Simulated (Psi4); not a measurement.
# C3H5Cl (SMILES C/C=C/Cl): r2SCAN/cc-pVDZ

Aim: the vertical singlet–triplet gap of C3H5Cl at r2SCAN/cc-pVDZ, from 2 runs. 

The calculation is run with Psi4 1.11.

6 further runs of the same task are left out: 6 that didn't finish.

**Measured values to compare with.**

From NIST CCCBDB, for the gas: dipole moment 1.97 D.

The results are compared with them further down.

### 1 The molecule

C3H5Cl has 9 atoms, charge 0, and is taken as a singlet. As SMILES, `C/C=C/Cl`. The shape is that of a PBE0-D4/def2-TZVP optimisation.

Bond lengths: C1–C2 1.489 Å, C2–C3 1.323 Å, C3–Cl4 1.723 Å, C1–H5 1.094 Å, C1–H6 1.091 Å, C1–H7 1.094 Å, C2–H8 1.086 Å, C3–H9 1.083 Å. Some angles: C1–C2–C3 123.3°, C2–C3–Cl4 123.4°, C1–C2–H8 117.8°, C3–C2–H8 118.8°, C2–C1–H5 110.9°, C2–C1–H6 111.7°, C2–C1–H7 110.9°, C2–C3–H9 123.5°, Cl4–C3–H9 113.2°, H5–C1–H6 108.2°.

### 2 The energy at r2SCAN/cc-pVDZ

Contents of c3h5cl.in:

```
memory 1600 mb

molecule geom {
  0 1
  C      0.174030     1.081720    -0.481760
  C      0.079560    -0.394680    -0.311190
  C     -0.271700    -0.974230     0.824660
  Cl    -0.380880    -2.682470     1.023190
  H     -0.499480     1.426620    -1.272190
  H     -0.080490     1.611010     0.438130
  H      1.185800     1.376040    -0.776810
  H      0.312930    -1.019920    -1.168380
  H     -0.519780    -0.424080     1.724330
  units angstrom
  symmetry c1
}

set {
  puream true
  e_convergence 1e-09
  d_convergence 1e-08
  scf_type pk
  dft_radial_points 99
  dft_spherical_points 590
}

e_tot, wfn = energy('r2scan/cc-pVDZ', return_wfn=True)
oeprop(wfn, 'QUADRUPOLE', 'LOWDIN_CHARGES', 'MAYER_INDICES')
print_variables()
```

Launch:

```bash
$ psi4 -i c3h5cl.in -o c3h5cl.out -n 1
```

c3h5cl.out:

```text
[...]
  Running in c1 symmetry.
[...]
  Nuclear repulsion =  142.331544706865827
[...]
  Multiplicity = 1
[...]
  Nalpha       = 20
  Nbeta        = 20
[...]
    Number of basis functions: 85
[...]
   @RKS iter   1:  -577.02942857870187    6.25753e-03   9.55677e-03 DIIS/ADIIS
[...]
   @RKS iter  12:  -577.40975248860207   -1.47793e-12   4.04082e-09 DIIS
[...]
    Orbital Energies [Eh]
    ---------------------
    Doubly Occupied:
       1A   -101.203419     2A    -10.097791     3A    -10.061180
       4A    -10.056737     5A     -9.367310     6A     -7.112615
       7A     -7.102778     8A     -7.102119     9A     -0.837259
      10A     -0.751824    11A     -0.646807    12A     -0.537938
      13A     -0.443436    14A     -0.422374    15A     -0.394521
      16A     -0.358429    17A     -0.339704    18A     -0.330616
      19A     -0.278327    20A     -0.223643
[...]
  @RKS Final Energy:  -577.40975248860207
   => Energetics <=
    Nuclear Repulsion Energy =            142.3315447068658273
    One-Electron Energy =               -1074.4640275466235835
    Two-Electron Energy =                 401.0094073783706108
    DFT Exchange-Correlation Energy =     -46.2866770272148358
    Empirical Dispersion Energy =           0.0000000000000000
    VV10 Nonlocal Energy =                  0.0000000000000000
    Total Energy =                       -577.4097524886020665
[...]
 Multipole Moments:
 ------------------------------------------------------------------------------------
     Multipole            Electronic (a.u.)      Nuclear  (a.u.)        Total (a.u.)
 ------------------------------------------------------------------------------------
 L = 1.  Multiply by 2.5417464519 to convert [e a0] to [Debye]
 Dipole X            :         -1.2903929            1.3744873            0.0840944
 Dipole Y            :         -9.1884287            9.9170871            0.7286584
 Dipole Z            :          3.4554619           -3.6673207           -0.2118588
 Magnitude           :                                                    0.7634782
 L = 2.  Multiply by 1.3450342976 to convert [e a0^2] to [Debye ang]
 Quadrupole XX       :        -39.2732655           15.0554809          -24.2177845
 Quadrupole XY       :        -49.3123501           49.3745370            0.0621869
[...]
```

Wall time 44 s (1 thread of Intel Xeon Platinum 8488C (Sapphire Rapids), shared host); peak memory 1.1 GiB.

### 3 The triplet: energy and forces at U-r2SCAN/cc-pVDZ

Contents of c3h5cl.inp:

```
memory 1600 mb

molecule molecule1 {
  0 3
  C      0.174030     1.081720    -0.481760
  C      0.079560    -0.394680    -0.311190
  C     -0.271700    -0.974230     0.824660
  Cl    -0.380880    -2.682470     1.023190
  H     -0.499480     1.426620    -1.272190
  H     -0.080490     1.611010     0.438130
  H      1.185800     1.376040    -0.776810
  H      0.312930    -1.019920    -1.168380
  H     -0.519780    -0.424080     1.724330
  units angstrom
  symmetry c1
  no_reorient
  no_com
}

set reference uks
set puream true
set e_convergence 1e-09
set d_convergence 1e-08
set scf_type pk
set dft_radial_points 99
set dft_spherical_points 590
set maxiter 100

result, w = gradient('r2scan/cc-pVDZ', return_wfn=True)
oeprop(w, 'MAYER_INDICES', 'QUADRUPOLE', 'DIPOLE', title='R2SCAN')
```

Launch:

```bash
$ psi4 -i c3h5cl.inp -o c3h5cl.out -n 1
```

c3h5cl.out:

```text
[...]
  Running in c1 symmetry.
[...]
  Nuclear repulsion =  142.331544706865827
[...]
  Multiplicity = 3
[...]
  Nalpha       = 21
  Nbeta        = 19
[...]
    Number of basis functions: 85
[...]
   @UKS iter   1:  -576.60675387955018    4.28932e-01   1.18055e-02 DIIS/ADIIS
[...]
   @UKS iter  15:  -577.26123002752479   -1.47793e-12   3.41919e-09 DIIS
[...]
   @S^2 Observed:                2.010761771E+00
[...]
  @UKS Final Energy:  -577.26123002752479
   => Energetics <=
    Nuclear Repulsion Energy =            142.3315447068658273
    One-Electron Energy =               -1074.1289929817276061
    Two-Electron Energy =                 400.8814329750666730
    DFT Exchange-Correlation Energy =     -46.3452147277296120
    Empirical Dispersion Energy =           0.0000000000000000
    VV10 Nonlocal Energy =                  0.0000000000000000
    Total Energy =                       -577.2612300275247890
[...]
  -Total Gradient:
     Atom            X                  Y                   Z
    ------   -----------------  -----------------  -----------------
       1        0.002163255095     0.015741366705    -0.005783533106
       2       -0.053814011341    -0.078197855001     0.175083272899
       3        0.054904567515     0.080326980604    -0.178544998123
       4       -0.001750691412    -0.005332194842     0.005383740193
       5        0.004569131900    -0.005364152627     0.006597324782
       6        0.001411945058    -0.004010688584    -0.005213062359
       7       -0.007697845052    -0.004998269712     0.002991395179
       8       -0.001555292709     0.000743364087     0.005385896337
       9        0.001708648543    -0.000146062925    -0.005820873517
[...]
 Multipole Moments:
 ------------------------------------------------------------------------------------
     Multipole            Electronic (a.u.)      Nuclear  (a.u.)        Total (a.u.)
 ------------------------------------------------------------------------------------
 L = 1.  Multiply by 2.5417464519 to convert [e a0] to [Debye]
 Dipole X            :         11.7427902          -11.6872758            0.0555144
 Dipole Y            :         84.3746936          -83.8196716            0.5550220
 Dipole Z            :        -31.3686024           31.2363603           -0.1322421
 Magnitude           :                                                    0.5732533
 L = 2.  Multiply by 1.3450342976 to convert [e a0^2] to [Debye ang]
 Quadrupole XX       :        -42.6106209           18.4230609          -24.1875600
 Quadrupole XY       :        -73.7906065           73.5243547           -0.2662518
[...]
```

Wall time 2.5 min (1 thread of Intel Xeon Platinum 8488C (Sapphire Rapids), shared host); peak memory 1.1 GiB.

### 4 Summary of results

At r2SCAN/cc-pVDZ:

| quantity | value |
| --- | --- |
| singlet: total energy | -577.40975 Eh |
| singlet: dipole moment | 1.94 D |
| singlet: HOMO energy | -6.09 eV |
| singlet: LUMO energy | -0.53 eV |
| singlet: HOMO–LUMO gap | 5.56 eV |
| triplet: total energy | -577.26123 Eh |
| triplet: dipole moment | 1.46 D |
| triplet: HOMO energy (highest over α and β) | -2.06 eV |
| triplet: ⟨S²⟩ | 2.011 |
| triplet: largest force on an atom | 10.456 eV/Å |
| vertical energy of the triplet above the singlet | 4.042 eV |

What this shows: At this shape the triplet lies 4.04 eV (390 kJ/mol) above the singlet. At r2SCAN/cc-pVDZ: Experiment gives 1.97 D for the dipole moment (NIST CCCBDB), so the computed value is 0.03 D (1.5 %) too low.
